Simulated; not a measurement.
With r²SCAN (plane waves, PAW), CdTe in the zinc blende structure (F-43m) relaxes to a = 6.558 Å. Te has 4 nearest neighbours from 2.84 Å (tetrahedral); Cd has 4 nearest neighbours from 2.84 Å (tetrahedral). Against the elements it lies at -55 kJ/mol of atoms, with no fitted shifts.

It is gapped at this level: 1.16 eV (direct). The valence maximum lies at Γ and the conduction minimum at Γ. HSE06 on the same cell gives 1.51 eV. Gap from r²SCAN with spin–orbit coupling: 0.90 eV. Electrons at the band edge weigh 0.090 mₑ (isotropic).

An equation-of-state fit gives a bulk modulus of 403 kbar. Bader charges are Te -0.62, Cd +0.62 e.

Measured, for comparison: gap (eV) 1.63 [direct; static lattice; as given in Anna Miglio, Véronique Brousseau-Couture, Emile Godbout et al., npj Computational Materials (2020), arXiv:2011.12765] against 1.16 (0.90 with spin–orbit coupling); HSE06 1.51; a (Å) 6.480 [room temperature; as given in M J Lucero, T M Henderson, G E Scuseria, Journal of Physics Condensed Matter (2012), arXiv:1111.4515] against 6.558; B₀ (GPa) 43.7 [room temperature; as given in arXiv:2303.01780] against 40.3. The calculation is for a static lattice.

The cell was relaxed with r²SCAN under the symmetry of its start. The references are the lowest solids computed at this level, not always the standard phases. Scalar-relativistic: spin–orbit coupling is off unless named, which matters more the heavier the elements.

Potentials: the later of the program's two PAW sets.
